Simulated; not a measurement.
**BNH (doublet): correlated methods under varied settings at scale of all distances = 0.874**

What do other methods and options give for BNH (doublet) at this geometry, and how long do they take?

Method: the settings change from run to run; program: unnamed code, Gaussian basis.

18 further runs of the same task are left out: 1 for a mislabelled method, 2 for a known fault of the program, 10 that didn't finish, 5 set aside as unsound or not needed.

### 1 The geometry

The geometry derives from a PBE0/def2-TZVP stationary point (not a proven minimum). All distances are scaled together.

3 atoms, charge 0, spin multiplicity 2.

Atoms are counted from 1 here; the program's logs count them from 0.

Bond lengths: B1–N2 1.078 Å, N2–H3 0.868 Å. Angles: B1–N2–H3 180.0°.

### 2 CCSD on UHF/6-31G*

in.yaml

```yaml
crystal:
  periodic: [false, false, false]
  atoms:
    - {symbol: B, position_ang: [0.000000, 0.000000, 1.007936]}
    - {symbol: N, position_ang: [0.000000, 0.000000, -0.070185]}
    - {symbol: H, position_ang: [0.000000, 0.000000, -0.937751]}
basis:
  gaussian: {orbitals: "6-31G*", point_charges: [{charge: 0.50, position_ang: [4.588, -0.176, 0.311]}]}
magnetization: {spin_polarized: true, initial_magnetization: 1}
correlation: {method: ccsd, electrons: outside_noble_gas}
scf: {lower_state_search: off}
```

Run with:

```bash
$ dft run in.yaml --threads 1 --pin off --events-out ev --progress --plain --max-ram 2393MiB
```

The program printed, shortened:

```text
Functional definition: HF
  name "HF"
  cite "Fock, Z. Phys. 61, 126 (1930) doi:10.1007/BF01340294"
  parent pbe
[...]
309 factors; integrals over basis functions are off by at most 6.6e-4 eV
[...]
mean field -2165.40626512 eV, -79.5772124782 hartree, gradient 1.6e-6 eV, S^2 0.780788; 0 other end points of the search recorded, 0 dependent functions left out
2 core orbitals not correlated: weight in the atoms' cores, before any rotation towards them, 1.000 or more for the frozen orbitals, at most 0.000 for the correlated occupied ones
reference -2165.40626512 eV, -79.5772124782 hartree; 5, 4 occupied and 25, 26 virtual orbitals, 309 factors
second order -5.49557841 eV of doubles, -0.00000000 eV of singles
cycle   1  -5.66480449 eV  change   -1.7e-1 eV  update   5.3e-2
[...]
cycle  10  -5.86761824 eV  change   -9.7e-6 eV  update   6.8e-6
Total energy: -2171.27388336 eV, -79.7928434714 hartree
Checks for a lower state left out: stability, starts, cluster_reference, orbital_swaps, neighbouring_geometries, increment
```

Wall time 0.24 s (1 thread of Arm Neoverse V2, shared host).

From the report: ⟨S²⟩ of the determinant 0.781 (pure doublet: 0.75); correlation -5.8676 eV; T1 0.017; largest double amplitude 0.06.

### 3 CCSD(T) on ROHF/STO-3G

in.yaml

```yaml
crystal:
  periodic: [false, false, false]
  atoms:
    - {symbol: B, position_ang: [0.000000, 0.000000, 1.007936]}
    - {symbol: N, position_ang: [0.000000, 0.000000, -0.070185]}
    - {symbol: H, position_ang: [0.000000, 0.000000, -0.937751]}
basis:
  gaussian: {orbitals: STO-3G}
magnetization: {spin_polarized: false, initial_magnetization: 1}
correlation: {method: ccsd_t, electrons: valence, diis_vectors: 2}
scf: {lower_state_search: off}
output: {forces: true}
```

Launched as before.

The program printed, shortened:

```text
Functional definition: HF
  name "HF"
  cite "Fock, Z. Phys. 61, 126 (1930) doi:10.1007/BF01340294"
  parent pbe
[...]
143 factors; integrals over basis functions are off by at most 7.4e-5 eV
[...]
mean field -2136.62362461 eV, -78.5194699491 hartree, gradient 9.3e-6 eV, S^2 0.750000; 0 other end points of the search recorded, 0 dependent functions left out
2 core orbitals not correlated: weight in the atoms' cores, before any rotation towards them, 1.000 or more for the frozen orbitals, at most 0.000 for the correlated occupied ones
reference -2136.62362461 eV, -78.5194699491 hartree; 5, 4 occupied and 4, 5 virtual orbitals, 143 factors
second order -2.30376309 eV of doubles, -0.02870974 eV of singles
cycle   1  -2.53287774 eV  change   -2.0e-1 eV  update   6.9e-2
[...]
cycle  14  -2.78259842 eV  change    2.3e-6 eV  update   2.2e-6
perturbative correction -0.06951174 eV, -0.0025545094 hartree
[...]
Total energy: -2139.47573478 eV, -78.6242830645 hartree
Atom 0 at     0.000000     0.000000     1.007936 Å, force     0.000000     0.000000    25.562195 eV/Å
Atom 1 at     0.000000     0.000000    -0.070185 Å, force     0.000000    -0.000000   -11.144755 eV/Å
Atom 2 at     0.000000     0.000000    -0.937751 Å, force     0.000000     0.000000   -14.417440 eV/Å
Dipole moment:    -0.000000    -0.000000    -0.123967 e Å
Checks for a lower state left out: starts, cluster_reference, orbital_swaps, neighbouring_geometries, increment
```

It took 0.18 s on 1 thread of Arm Neoverse V2, shared host.

From the report: correlation -2.8521 eV; T1 0.025; largest double amplitude 0.10.

### 4 CASSCF(1,4)/6-31G*

in.yaml, as its differences from that of step 3:

```diff
@@ -7,5 +7,6 @@
 basis:
-  gaussian: {orbitals: STO-3G}
+  gaussian: {orbitals: "6-31G*"}
 magnetization: {spin_polarized: false, initial_magnetization: 1}
-correlation: {method: ccsd_t, electrons: valence, diis_vectors: 2}
+correlation: {active_space: {window: {electrons: 1, orbitals: 4}}}
+accuracy: high
 scf: {lower_state_search: off}
```

Launched as before.

The program printed, shortened:

```text
Functional definition: HF
  name "HF"
  cite "Fock, Z. Phys. 61, 126 (1930) doi:10.1007/BF01340294"
  parent pbe
[...]
596 factors; integrals over basis functions are off by at most 3.5e-9 eV
[...]
mean field -2165.29390944 eV, -79.5730834829 hartree, gradient 1.9e-8 eV, S^2 0.750000; 0 other end points of the search recorded, 0 dependent functions left out
reference -2165.29390944 eV, -79.5730834829 hartree; 7, 6 occupied and 25, 26 virtual orbitals, 596 factors
state -2165.29390944 eV, -79.5730834829 hartree
[...]
Total energy: -2165.29390944 eV, -79.5730834829 hartree
Atom 0 at     0.000000     0.000000     1.007936 Å, force     0.000000    -0.000000    22.000696 eV/Å
Atom 1 at     0.000000     0.000000    -0.070185 Å, force    -0.000000     0.000000   -12.557845 eV/Å
Atom 2 at     0.000000     0.000000    -0.937751 Å, force     0.000000    -0.000000    -9.442851 eV/Å
Dipole moment:    -0.000000     0.000000    -0.093626 e Å
Checks for a lower state left out: stability, starts, cluster_reference, orbital_swaps, neighbouring_geometries, increment
```

Run time: 0.27 s. Hardware: 1 thread of Arm Neoverse V2, shared host.

From the report: 4 determinants; active occupations 1.00, 0.00, 0.00, 0.00. With so small a space the active step adds no correlation: the energy is the mean field's.

### 5 CASSCF(3,4)/6-31G

in.yaml

```yaml
crystal:
  periodic: [false, false, false]
  atoms:
    - {symbol: B, position_ang: [0.000000, 0.000000, 1.007936]}
    - {symbol: N, position_ang: [0.000000, 0.000000, -0.070185]}
    - {symbol: H, position_ang: [0.000000, 0.000000, -0.937751]}
basis:
  gaussian: {orbitals: 6-31G}
magnetization: {spin_polarized: false, initial_magnetization: 1}
correlation: {active_space: {window: {electrons: 3, orbitals: 4}}}
accuracy: high
```

The command is unchanged.

The program printed:

```text
Functional definition: HF
  name "HF"
  cite "Fock, Z. Phys. 61, 126 (1930) doi:10.1007/BF01340294"
  parent pbe
  exchange = exact_x
  correlation = 0
464 factors; integrals over basis functions are off by at most 3.5e-9 eV
mean field evaluation 1: about -2161.2371 eV, gradient 3.6e1 eV
mean field evaluation 2: about -2161.2432 eV, gradient 3.6e1 eV
mean field evaluation 4: about -2164.5411 eV, gradient 2.0e0 eV
mean field evaluation 8: about -2164.5630 eV, gradient 1.8e-5 eV
mean field -2164.56296500 eV, -79.5462217704 hartree, gradient 1.5e-8 eV, S^2 0.750000; 0 other end points of the search recorded, 0 dependent functions left out
reference -2164.56296500 eV, -79.5462217704 hartree; 7, 6 occupied and 13, 14 virtual orbitals, 464 factors
state -2165.14015485 eV, -79.5674331062 hartree
Total energy: -2165.14015485 eV, -79.5674331062 hartree
```

Run time: 0.51 s. Hardware: 1 thread of Arm Neoverse V2, shared host.

From the report: 24 determinants; active occupations 1.96, 1.00, 0.04, 0.00.

### 6 CASSCF(7,6)/6-31G

in.yaml, as its differences from that of step 5:

```diff
@@ -9,3 +9,3 @@
 magnetization: {spin_polarized: false, initial_magnetization: 1}
-correlation: {active_space: {window: {electrons: 3, orbitals: 4}}}
-accuracy: high
+correlation: {active_space: {window: {electrons: 7, orbitals: 6}}}
+output: {forces: true}
```

The command is unchanged.

The program printed, shortened:

```text
Functional definition: HF
  name "HF"
  cite "Fock, Z. Phys. 61, 126 (1930) doi:10.1007/BF01340294"
  parent pbe
[...]
290 factors; integrals over basis functions are off by at most 1.8e-4 eV
[...]
mean field -2164.56292156 eV, -79.5462201738 hartree, gradient 1.3e-6 eV, S^2 0.750000; 0 other end points of the search recorded, 0 dependent functions left out
reference -2164.56292156 eV, -79.5462201738 hartree; 7, 6 occupied and 13, 14 virtual orbitals, 290 factors
state -2166.20000296 eV, -79.6063818057 hartree
[...]
Total energy: -2166.20000296 eV, -79.6063818057 hartree
Atom 0 at     0.000000     0.000000     1.007936 Å, force    -0.000000     0.000000    24.170184 eV/Å
Atom 1 at     0.000000     0.000000    -0.070185 Å, force     0.000000     0.000000   -15.058080 eV/Å
Atom 2 at     0.000000     0.000000    -0.937751 Å, force    -0.000000     0.000000    -9.112105 eV/Å
Dipole moment:     0.000000     0.000000    -0.185898 e Å
```

It took 0.33 s on 1 thread of Arm Neoverse V2, shared host.

From the report: 300 determinants; active occupations 2.00, 1.96, 1.96, 1.00, 0.04, 0.04.

### 7 MP2 on ROHF/aug-cc-pVDZ

in.yaml, as its differences from that of step 6:

```diff
@@ -7,5 +7,4 @@
 basis:
-  gaussian: {orbitals: 6-31G}
+  gaussian: {orbitals: aug-cc-pVDZ}
 magnetization: {spin_polarized: false, initial_magnetization: 1}
-correlation: {active_space: {window: {electrons: 7, orbitals: 6}}}
-output: {forces: true}
+correlation: {method: mp2, electrons: outside_noble_gas}
```

Same command.

The program printed:

```text
Functional definition: HF
  name "HF"
  cite "Fock, Z. Phys. 61, 126 (1930) doi:10.1007/BF01340294"
  parent pbe
  exchange = exact_x
  correlation = 0
543 factors; integrals over basis functions are off by at most 7.0e-4 eV
mean field evaluation 1: about -2161.2784 eV, gradient 4.4e1 eV
mean field evaluation 2: about -2161.2808 eV, gradient 4.4e1 eV
mean field evaluation 4: about -2165.7121 eV, gradient 2.5e0 eV
mean field evaluation 8: about -2165.7460 eV, gradient 1.0e-4 eV
mean field evaluation 16: about -2161.8859 eV, gradient 3.0e-5 eV
mean field -2165.74602081 eV, -79.5896982694 hartree, gradient 1.0e-6 eV, S^2 0.750000; 3 other end points of the search recorded, 0 dependent functions left out
mean field evaluation 32: about -2165.7952 eV, gradient 1.0e0 eV
2 core orbitals not correlated: weight in the atoms' cores, before any rotation towards them, 1.000 or more for the frozen orbitals, at most 0.000 for the correlated occupied ones
reference -2165.74602081 eV, -79.5896982694 hartree; 5, 4 occupied and 48, 49 virtual orbitals, 543 factors
second order -5.80898675 eV of doubles, -0.02708179 eV of singles
Total energy: -2171.58208934 eV, -79.8041698322 hartree
```

Run time: 0.54 s. Hardware: 1 thread of Arm Neoverse V2, shared host.

### 8 NEVPT4(SD)(1,6)/6-31G

in.yaml, as its differences from that of step 7:

```diff
@@ -7,4 +7,5 @@
 basis:
-  gaussian: {orbitals: aug-cc-pVDZ}
+  gaussian: {orbitals: 6-31G}
 magnetization: {spin_polarized: false, initial_magnetization: 1}
-correlation: {method: mp2, electrons: outside_noble_gas}
+hamiltonian: {pseudopotentials: {relativity: none}}
+correlation: {method: fic_nevpt4_sd, electrons: outside_noble_gas, active_space: {window: {electrons: 1, orbitals: 6}, states: [{multiplicity: 2, weights: [1, 1, 0.5]}], root: 2}}
```

Same command.

The program printed, shortened:

```text
Functional definition: HF
  name "HF"
  cite "Fock, Z. Phys. 61, 126 (1930) doi:10.1007/BF01340294"
  parent pbe
[...]
449 factors; integrals over basis functions are off by at most 8.7e-8 eV
[...]
mean field -2164.56296502 eV, -79.5462217711 hartree, gradient 1.3e-6 eV, S^2 0.750000; 0 other end points of the search recorded, 0 dependent functions left out
reference -2164.56296502 eV, -79.5462217711 hartree; 7, 6 occupied and 13, 14 virtual orbitals, 449 factors
state -2164.41527062 eV, -79.5407941021 hartree
state -2155.79785539 eV, -79.2241099334 hartree
state -2155.76796640 eV, -79.2230115333 hartree
state -2164.41527062 eV, -79.5407941021 hartree; corrected -2168.56766992 eV, -79.6933919617 hartree
state -2155.79785539 eV, -79.2241099334 hartree; corrected -2160.23326133 eV, -79.3871080953 hartree
state -2155.76796640 eV, -79.2230115333 hartree; corrected -2160.26439077 eV, -79.3882520810 hartree
WARN: 3 active orbitals are nearly empty or full. The corrections depend on them more than the energy does, and are more stable in an active space without them
WARN: the results are in doubt because the series of the state at -2155.79785539 eV, -79.2241099334 hartree diverges, with the sixth order 1.50 times the fourth; more orbitals belong in the active space
[...]
Total energy: -2160.26439077 eV, -79.3882520810 hartree
In doubt: the series of the state at -2155.79785539 eV, -79.2241099334 hartree diverges, with the sixth order 1.50 times the fourth; more orbitals belong in the active space
In doubt: the series of the state at -2155.76796640 eV, -79.2230115333 hartree diverges, with the sixth order 1.58 times the fourth; more orbitals belong in the active space
```

Run time: 0.9 s. Hardware: 1 thread of Arm Neoverse V2, shared host.

From the report: 4 determinants; active occupations (of the averaged states) 0.40, 0.40, 0.20, 0.00, 0.00, 0.00. Mind the lines of doubt at the end of the log.

### 9 HF/6-31G

in.yaml

```yaml
crystal:
  periodic: [false, false, false]
  atoms:
    - {symbol: B, position_ang: [0.000000, 0.000000, 1.007936]}
    - {symbol: N, position_ang: [0.000000, 0.000000, -0.070185]}
    - {symbol: H, position_ang: [0.000000, 0.000000, -0.937751]}
basis:
  gaussian: {orbitals: 6-31G}
magnetization: {spin_polarized: true, initial_magnetization: 1}
hamiltonian: {xc: hf}
scf: {lower_state_search: full}
output: {orbitals: {seedname: orbitals}}
```

Launched as before.

The program printed:

```text
Functional definition: HF
  name "HF"
  cite "Fock, Z. Phys. 61, 126 (1930) doi:10.1007/BF01340294"
  parent pbe
  exchange = exact_x
  correlation = 0
290 factors; integrals over basis functions are off by at most 1.8e-4 eV
mean field evaluation 1: about -2161.1940 eV, gradient 2.7e1 eV
mean field evaluation 2: about -2161.2002 eV, gradient 2.7e1 eV
mean field evaluation 4: about -2164.5384 eV, gradient 2.4e0 eV
mean field evaluation 8: about -2164.6656 eV, gradient 6.1e-2 eV
mean field evaluation 16: about -2160.4994 eV, gradient 1.6e1 eV
mean field evaluation 32: about -2160.4254 eV, gradient 1.7e-1 eV
mean field -2164.66578964 eV, -79.5500005059 hartree, gradient 3.3e-5 eV, S^2 0.790733; 3 other end points of the search recorded, 0 dependent functions left out
reference -2164.66578964 eV, -79.5500005059 hartree; 7, 6 occupied and 13, 14 virtual orbitals, 290 factors
Total energy: -2164.66578964 eV, -79.5500005059 hartree
```

Wall time 0.12 s (1 thread of Arm Neoverse V2, shared host).

From the report: ⟨S²⟩ of the determinant 0.791 (pure doublet: 0.75).

### 10 CCSDT(Q)/B on ROHF/6-31G

in.yaml

```yaml
crystal:
  periodic: [false, false, false]
  atoms:
    - {symbol: B, position_ang: [0.000000, 0.000000, 1.007936]}
    - {symbol: N, position_ang: [0.000000, 0.000000, -0.070185]}
    - {symbol: H, position_ang: [0.000000, 0.000000, -0.937751]}
basis:
  gaussian: {orbitals: 6-31G}
magnetization: {spin_polarized: false, initial_magnetization: 1}
hamiltonian: {pseudopotentials: {relativity: scalar}}
correlation: {method: ccsdt_q_b, electrons: outside_noble_gas, diis_vectors: 2}
```

Launched as before.

The program printed, shortened:

```text
Functional definition: HF
  name "HF"
  cite "Fock, Z. Phys. 61, 126 (1930) doi:10.1007/BF01340294"
  parent pbe
[...]
449 factors; integrals over basis functions are off by at most 8.7e-8 eV
[...]
mean field -2165.49323291 eV, -79.5804084854 hartree, gradient 1.3e-6 eV, S^2 0.750000; 0 other end points of the search recorded, 0 dependent functions left out
2 core orbitals not correlated: weight in the atoms' cores, before any rotation towards them, 1.000 or more for the frozen orbitals, at most 0.000 for the correlated occupied ones
reference -2165.49323291 eV, -79.5804084854 hartree; 5, 4 occupied and 13, 14 virtual orbitals, 449 factors
second order -3.72011208 eV of doubles, -0.02695317 eV of singles
cycle   1  -3.85094538 eV  change   -1.0e-1 eV  update   7.2e-2
[...]
cycle  21  -4.19542536 eV  change   -7.1e-7 eV  update   6.6e-7
perturbative correction -0.00785902 eV, -0.0002888137 hartree
Total energy: -2169.69651729 eV, -79.7348763371 hartree
Relativity: scalar
```

Run time: 2.7 s. Hardware: 1 thread of Arm Neoverse V2, shared host.

From the report: correlation -4.2033 eV; T1 0.023; largest double amplitude 0.07.

### 11 All runs side by side

Where basis and cores are those of an earlier FCI/6-31G run (-2168.7647 eV), and the state is the same kind, the miss against it is given. † marks a result that the program doubts.

```tsv
level	correlated	functions	energy (eV)	from FCI (meV)	time
CCSD on UHF/6-31G* (beside a point charge)	outside noble gas	32	-2171.2739		0.24 s
CCSD(T) on ROHF/STO-3G	valence	11	-2139.4757		0.18 s
CASSCF(1,4)/6-31G*		32	-2165.2939		0.27 s
CASSCF(3,4)/6-31G		20	-2165.1402	3624.6	0.51 s
CASSCF(7,6)/6-31G		20	-2166.2000	2564.7	0.33 s
MP2 on ROHF/aug-cc-pVDZ	outside noble gas	55	-2171.5821		0.54 s
NEVPT4(SD)(1,6)/6-31G (excited root 2 of an average) †	outside noble gas	20	-2160.2644		0.9 s
HF/6-31G		20	-2164.6658	4098.9	0.12 s
CCSDT(Q)/B on ROHF/6-31G (relativity set)	outside noble gas	20	-2169.6965		2.7 s
```

### 12 Summary of results

| quantity | value |
| --- | --- |
| runs | 9 |
| quickest | HF/6-31G, 0.12 s |
| slowest | CCSDT(Q)/B on ROHF/6-31G (relativity set), 2.7 s |

What this shows: Total energies in different bases, with other cores or another treatment of relativity can't be set against each other. CCSDT(Q)/B on ROHF/6-31G (relativity set) took 23 times as long as HF/6-31G; the jobs differ in more than the method. Hartree-Fock, CASSCF and CASCI lack dynamic correlation by design.
